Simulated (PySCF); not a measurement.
For zinc-blende BP, PBE0 (PySCF, GTH pseudopotentials, Gaussian basis) gives:

lattice parameter a: 4.522 Å
bulk modulus B0: 173 GPa

What does MP2 in PySCF (GTH pseudopotentials with an all-electron correction, which the PBE0 values lack; Gaussian basis) give for the same quantities?


- lattice constant a: 4.499 Å (drops by 0.5 %)
- bulk modulus: 182 GPa (goes up by 5.2 %)

For comparison: lattice constant a 4.525 Å (measured, static lattice: zero-point anharmonic expansion removed; as tabulated in Mejia-Rodriguez and Trickey (2018), arXiv:1807.09216); bulk modulus 176 GPa (measured, 0 K, zero-point effect removed, our sources range from 168 to 176; as tabulated in Goldzak et al. (2022), arXiv:2208.04865).

Changes are worked out from the printed values. Each computed lattice constant is uncertain by about 0.02 Å and each bulk modulus by about 3 %, so the change in lattice constant is barely resolved.

Unless a cell is named, each level is at its own relaxed cell (PBE0 11.56, MP2 11.38 Å³/atom).
